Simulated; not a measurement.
ZnGeP2 (chalcopyrite): measured values beside static-lattice DFT from the program (plane waves, PAW), each functional on its own relaxed cell.

Basis and source of the measured values:
- a, c: temperature not stated; as given in Sergey N. Rashkeev, Sukit Limpijumnong, Walter R. L. Lambrecht, Physical review. B, Condensed matter (1999), arXiv:cond-mat/9809378
- gap: pseudodirect; temperature not stated; sources disagree; as given in Sergey N. Rashkeev, Sukit Limpijumnong, Walter R. L. Lambrecht, Physical review. B, Condensed matter (1999), arXiv:cond-mat/9809378

| quantity | measured | PBE |
|---|---|---|
| a (Å) | 5.463 | 5.500 |
| c (Å) | 10.740 | 10.845 |
| gap (eV) | 2.05 | 1.14 |

Where the basis is not the static lattice, differences also hold thermal and zero-point effects, which the calculations leave out.

The cell was relaxed under the symmetry of its start. Spin–orbit coupling is left out wherever it is not named.

Potentials: the later of the program's two PAW sets.

The program is a plane-wave DFT code.
